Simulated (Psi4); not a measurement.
# C2H4O (acetaldehyde): PBE0/def2-SVPD

What is the vertical electron affinity of C2H4O (acetaldehyde) at PBE0/def2-SVPD? 

The results are computed with Psi4 1.11.

2 further runs of the same task are left out: 2 set aside as unsound or not needed.

**Experimental background.**

From NIST CCCBDB, for the gas: dipole moment 2.69 D.

The runs below are set against these values where they give the same quantity.

### 1 The system as given

C2H4O has 7 atoms, charge 0, and is taken as a singlet. As SMILES, `CC=O`. The coordinates come from a PBE0-D4/def2-TZVP relaxation.

Bond lengths: C1–C2 1.494 Å, C2–O3 1.200 Å, C1–H4 1.095 Å, C1–H5 1.089 Å, C1–H6 1.095 Å, C2–H7 1.113 Å. Angles: C1–C2–O3 124.8°, C1–C2–H7 115.0°, O3–C2–H7 120.2°, C2–C1–H4 109.4°, C2–C1–H5 110.9°, C2–C1–H6 109.4°, H4–C1–H5 110.2°, H4–C1–H6 106.5°, H5–C1–H6 110.2°.

### 2 Energy and gradient at PBE0/def2-SVPD

File input.dat:

```
memory 2200 MB

molecule system {
  0 1
  C
  C 1 r2
  O 2 r3 1 a3
  H 1 r4 2 a4 3 d4
  H 1 r5 4 a5 2 d5
  H 1 r6 5 a6 4 d6
  H 2 r7 3 a7 1 d7

  r2 = 1.494248
  r3 = 1.199862
  a3 = 124.75083
  r4 = 1.094641
  a4 = 109.40858
  d4 = 121.81786
  r5 = 1.089023
  a5 = 110.221
  d5 = 122.25483
  r6 = 1.094632
  a6 = 110.22213
  d6 = -117.31307
  r7 = 1.112725
  a7 = 120.2211
  d7 = -179.99904
  symmetry c1
}

set globals {
  basis                def2-SVPD
  puream               true
  e_convergence        1e-09
  d_convergence        1e-08
  scf_type             pk
  dft_radial_points    99
  dft_spherical_points 590
}

e, wfn = gradient("pbe0", return_wfn=True)
print_variables()
```

Run with:

```bash
$ psi4 -n 1 input.dat output.dat
```

output.dat:

```text
[...]
  Running in c1 symmetry.
[...]
  Nuclear repulsion =   69.998185879782767
[...]
  Multiplicity = 1
[...]
  Nalpha       = 12
  Nbeta        = 12
[...]
    Number of basis functions: 95
[...]
   @RKS iter   1:  -153.34184708945691   -2.91930e-01   6.97238e-03 ADIIS/DIIS
[...]
   @RKS iter  11:  -153.54855804086986   -2.64322e-12   3.18214e-09 DIIS
[...]
    Orbital Energies [Eh]
    ---------------------
    Doubly Occupied:
       1A    -19.223635     2A    -10.332787     3A    -10.249192
       4A     -1.078539     5A     -0.777819     6A     -0.598319
       7A     -0.503128     8A     -0.467736     9A     -0.461614
      10A     -0.417450    11A     -0.388934    12A     -0.278558
[...]
  @RKS Final Energy:  -153.54855804086986
   => Energetics <=
    Nuclear Repulsion Energy =             69.9981858797827670
    One-Electron Energy =                -346.3285700187089446
    Two-Electron Energy =                 138.4812414664305322
    DFT Exchange-Correlation Energy =     -15.6994153683742024
    Empirical Dispersion Energy =           0.0000000000000000
    VV10 Nonlocal Energy =                  0.0000000000000000
    Total Energy =                       -153.5485580408698638
[...]
 Multipole Moments:
 ------------------------------------------------------------------------------------
     Multipole            Electronic (a.u.)      Nuclear  (a.u.)        Total (a.u.)
 ------------------------------------------------------------------------------------
 L = 1.  Multiply by 2.5417464519 to convert [e a0] to [Debye]
 Dipole X            :         -0.0000094            0.0000083           -0.0000011
 Dipole Y            :         -1.4494672            2.2596124            0.8101452
 Dipole Z            :          2.9561221           -3.7676979           -0.8115758
 Magnitude           :                                                    1.1467303
[...]
  -Total Gradient:
     Atom            X                  Y                   Z
    ------   -----------------  -----------------  -----------------
       1        0.000004318361     0.000436953386    -0.003195092358
       2       -0.000000161222    -0.001591541073     0.004612309057
       3        0.000000342711     0.005353432479    -0.004034679840
       4        0.003592821300    -0.002402448366     0.001552374471
       5       -0.000000710147     0.004495460609     0.001746952864
       6       -0.003597202608    -0.002404634574     0.001556331522
       7        0.000000591708    -0.003884820574    -0.002235681122
[...]
```

Run time: 25 s. Hardware: 1 thread of AMD EPYC 7R43 (Zen 3), shared host; peak memory 0.88 GiB.

### 3 The doublet anion: the energy at UPBE0/def2-SVPD

File c2h4o_ase.py:

```python
import numpy as np
from ase.calculators.psi4 import Psi4
from ase import Atoms

a = Atoms(['C', 'C', 'O', 'H', 'H', 'H', 'H'], positions=[
    [-0.499870, 0.318980, -0.256180],
    [0.667960, -0.423170, 0.307880],
    [1.559240, -0.892950, -0.343730],
    [-1.426940, -0.181110, 0.041630],
    [-0.436060, 0.378160, -1.341720],
    [-0.535360, 1.324010, 0.176110],
    [0.671030, -0.523920, 1.416030],
])
calc = Psi4(atoms=a, method='pbe0', basis='def2-SVPD', memory='2200MB', num_threads=1, charge=-1, multiplicity=2, label='psi4-calc', reference='uks')
calc.psi4.set_options({'puream': True, 'e_convergence': 1e-09, 'd_convergence': 1e-08, 'scf_type': 'pk', 'dft_radial_points': 99, 'dft_spherical_points': 590, 'maxiter': 100})
a.calc = calc

print(f'energy: {a.get_potential_energy():.6f} eV')
```

Run with:

```bash
$ python c2h4o_ase.py
```

psi4-calc.dat:

```text
[...]
  Running in c1 symmetry.
[...]
  Nuclear repulsion =   69.998184062907569
[...]
  Multiplicity = 2
[...]
  Nalpha       = 13
  Nbeta        = 12
[...]
    Number of basis functions: 95
[...]
   @UKS iter   1:  -153.07802677356858   -2.81102e-02   9.24404e-03 DIIS/ADIIS
[...]
   @UKS iter  14:  -153.49113276228528   -1.10276e-11   6.67797e-09 DIIS
[...]
   @S^2 Observed:                7.546337826E-01
[...]
    Orbital Energies [Eh]
    ---------------------
    Alpha Occupied:
       1A    -18.913372     2A    -10.020384     3A    -10.001319
       4A     -0.784584     5A     -0.531707     6A     -0.335462
       7A     -0.244985     8A     -0.231752     9A     -0.195499
      10A     -0.166705    11A     -0.136635    12A     -0.004190
      13A      0.141055
    Alpha Virtual:
      14A      0.192230    15A      0.223082    16A      0.262961
      17A      0.263438    18A      0.287424    19A      0.300830
      20A      0.301932    21A      0.308883    22A      0.337700
      23A      0.366681    24A      0.380759    25A      0.400251
[...]
  @UKS Final Energy:  -153.49113276228528
   => Energetics <=
    Nuclear Repulsion Energy =             69.9981840629075691
    One-Electron Energy =                -352.7778888126677543
    Two-Electron Energy =                 145.2181795305522201
    DFT Exchange-Correlation Energy =     -15.9296075430773225
    Empirical Dispersion Energy =           0.0000000000000000
    VV10 Nonlocal Energy =                  0.0000000000000000
    Total Energy =                       -153.4911327622852752
[...]
 Multipole Moments:
 ------------------------------------------------------------------------------------
     Multipole            Electronic (a.u.)      Nuclear  (a.u.)        Total (a.u.)
 ------------------------------------------------------------------------------------
 L = 1.  Multiply by 2.5417464519 to convert [e a0] to [Debye]
 Dipole X            :          2.9964310           -3.7623327           -0.7659018
 Dipole Y            :         -1.7139239            2.1694872            0.4555634
 Dipole Z            :         -0.6834319            0.6630046           -0.0204273
 Magnitude           :                                                    0.8913814
[...]
```

On the terminal:

```text
energy: -4176.706465 eV
```

Run time: 33 s. Hardware: 1 thread of AMD EPYC 7R43 (Zen 3), shared host; peak memory 0.91 GiB.

### 4 What came out

At PBE0/def2-SVPD:

| quantity | value |
| --- | --- |
| singlet C2H4O: total energy | -153.54856 Eh |
| singlet C2H4O: dipole moment | 2.91 D |
| singlet C2H4O: HOMO energy | -7.58 eV |
| singlet C2H4O: LUMO energy | -0.78 eV |
| singlet C2H4O: HOMO–LUMO gap | 6.80 eV |
| singlet C2H4O: largest force on an atom | 0.345 eV/Å |
| doublet anion: total energy | -153.49113 Eh |
| doublet anion: HOMO energy (highest over α and β) | 3.84 eV |
| doublet anion: LUMO energy (lowest over α and β) | 5.23 eV |
| doublet anion: ⟨S²⟩ | 0.755 |
| vertical electron affinity (to the doublet anion) | -1.563 eV |

**Reading.** The anion lies 1.56 eV (151 kJ/mol) above the neutral: the electron isn't bound at this level, and such a value depends on the basis. The largest force (singlet C2H4O) is 0.34 eV/Å: the shape isn't a stationary point for this species at this level. At PBE0/def2-SVPD: Experiment gives 2.69 D for the dipole moment (NIST CCCBDB), so the computed value is 0.22 D (8 %) too high. The HOMO (doublet anion) lies at positive energy, 3.84 eV; only total energies tell whether the electron is bound.
